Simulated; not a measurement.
With plane-wave PAW r²SCAN+D4, WSe2 in the hexagonal phase (P6_3/mmc; W on 2c, Se on 4f) relaxes to a = 3.303 Å, c = 13.227 Å. W has 6 nearest neighbours from 2.53 Å (trigonal prismatic); Se has 3 nearest neighbours from 2.53 Å (trigonal pyramidal). Its formation energy from the elements is -0.62 eV/atom, with no fitted shifts.

The Kohn–Sham gap is 1.17 eV (indirect). The valence maximum lies at Γ and the conduction minimum on the K–Γ line, 46 % of the way from K (6 equivalent valleys). HSE06 on the same cell gives 1.53 eV. Gap from r²SCAN+D4 with spin–orbit coupling: 1.09 eV. Electrons at the band edge weigh 0.47, 0.47, 0.58 mₑ (principal values). The hole mass is 0.80, 0.80, 0.95 mₑ (principal values).

An equation-of-state fit gives a bulk modulus of 34.6 GPa. The relaxed-ion elastic constants in GPa are C11 = 200, C12 = 41.6, C13 = 9.3, C33 = 43.1, C44 = 14.3. The elastic constants imply a Debye temperature near 238 K. Perturbation theory gives ε∞ = 14.4 (xx = yy), 6.14 (zz). Letting the ions move raises it to ε0 = 14.5 (xx = yy), 6.17 (zz). Born charges are W -0.91, Se +0.45 e. Without the LO–TO term the highest mode at Γ lies at 9.29 THz. Bader charges are W +1.18, Se -0.59 e.

Measured, for comparison: gap (eV) 1.20 [bulk 2H; room temperature; as given in Carlos M. O. Bastos, Rafael Besse, Juarez L. F. Da Silva et al., Physical Review Materials (2019), arXiv:1903.08112] against 1.17 (1.09 with spin–orbit coupling); HSE06 1.53; a (Å) 3.282 [room temperature; 300 K; as given in arXiv:1605.07067] against 3.303; c (Å) 12.960 [room temperature; 300 K; as given in arXiv:1605.07067] against 13.227. The calculation is for a static lattice.

Symmetry was held in the r²SCAN+D4 relaxation. The run is not spin-polarised. The references are the lowest solids computed at this level, not always the standard phases. Spin–orbit coupling is left out wherever it is not named.

Potentials: the later of the program's two PAW sets.
